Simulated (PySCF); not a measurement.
# B3LYP/6-311+G(d,p) run of PF3 (phosphorus trifluoride)

What is the energy change on altering one bond length of PF3 (phosphorus trifluoride) at B3LYP/6-311+G**? 

The results are computed with PySCF 2.14.0.

3 further runs of the same task are left out: 3 set aside as unsound or not needed. Runs told in other sessions of the task aren't counted.

**The experiment to reproduce.**

From NIST CCCBDB, for the gas: dipole moment 1.03 D.

The results are compared with them further down.

**1. The molecule**

The species is PF3 (4 atoms), meant as a singlet with charge 0. SMILES: `FP(F)F`. The shape is that of a PBE0-D4/def2-TZVP optimisation.

Bond lengths: F1–P2 1.572 Å, P2–F3 1.572 Å, P2–F4 1.572 Å. Angles: F1–P2–F3 97.6°, F1–P2–F4 97.6°, F3–P2–F4 97.6°.

**2. The energy at B3LYP/6-311+G(d,p)**

job.py

```python
# FP(F)F
from pyscf import gto, dft

molecule = gto.M(
    atom='F 0.834400 -0.663200 0.874500; P -0.297500 0.314600 0.392300; F -1.061900 -0.696500 -0.536900; F 0.525000 1.045200 -0.730000',
    verbose=3,
    max_memory=1860,
    basis='6-311+g**',
)

calc0 = dft.RKS(molecule)
calc0.xc = 'b3lyp'
calc0.conv_tol = 1e-10
calc0.grids.level = 5
calc0.kernel()
if not calc0.converged:
    calc0 = calc0.newton().run(calc0.mo_coeff, calc0.mo_occ)

e_tot = calc0.e_tot
print(f'total energy: {e_tot:.8f} hartree')
```

Started as:

```
$ OMP_NUM_THREADS=1 python job.py
```

The program printed:

```text
converged SCF energy = -641.085397119731
total energy: -641.08539712 hartree
```

Run time: 12 s. Hardware: 1 thread of Arm Neoverse V2, shared host; peak memory 0.48 GiB.

**3. The distorted shape at the same level**

run.py

```python
from pyscf import gto, dft

mol = gto.Mole()
mol.atom = '''
F      0.799596    -1.943619     2.713042
P     -1.339385    -0.095845     1.801816
F     -2.783892    -2.006547     0.045883
F      0.992106     1.975142    -1.379500
'''
mol.unit = 'bohr'
mol.spin = 0
mol.verbose = 3
mol.basis = '6-311+g**'
mol.max_memory = 1860
mol.build()

mf = dft.RKS(mol, xc='b3lyp')
mf.grids.level = 5
mf.conv_tol = 1e-10
mf.kernel()
if not mf.converged:
    mf = mf.newton().run(mf.mo_coeff, mf.mo_occ)

energy = mf.e_tot
print('E(%s) = %.9f' % ('B3LYP', energy))
```

Started as:

```
$ OMP_NUM_THREADS=1 python run.py
```

The program printed:

```text
converged SCF energy = -640.997689485587
E(B3LYP) = -640.997689486
```

Run time: 14 s. Hardware: 1 thread of Arm Neoverse V2, shared host; peak memory 0.48 GiB.

**4. Outcome**

At B3LYP/6-311+G**:

```
                                                         quantity          value
                                        first shape: total energy  -641.08540 Eh
                                       first shape: dipole moment         1.40 D
                                         first shape: HOMO energy       -9.30 eV
                                         first shape: LUMO energy       -0.85 eV
                                       first shape: HOMO–LUMO gap        8.45 eV
                                    distorted shape: total energy  -640.99769 Eh
                                   distorted shape: dipole moment         5.05 D
                                     distorted shape: HOMO energy       -9.16 eV
                                     distorted shape: LUMO energy       -4.38 eV
                                   distorted shape: HOMO–LUMO gap        4.78 eV
energy change with the P2–F4 bond stretched from 1.572 to 2.357 Å       2.387 eV
```

What this shows: With the P2–F4 bond stretched from 1.572 to 2.357 Å the energy rises by 2.39 eV (230 kJ/mol). The first shape isn't relaxed at this level, so the change isn't measured from a minimum. The measured dipole moment is 1.03 D (NIST CCCBDB); the computed value is 0.37 D (36 %) too high. Mulliken charges (distorted shape) run from -0.50 on F4 to +0.77 on P2; in a basis this large or diffuse they mean little.
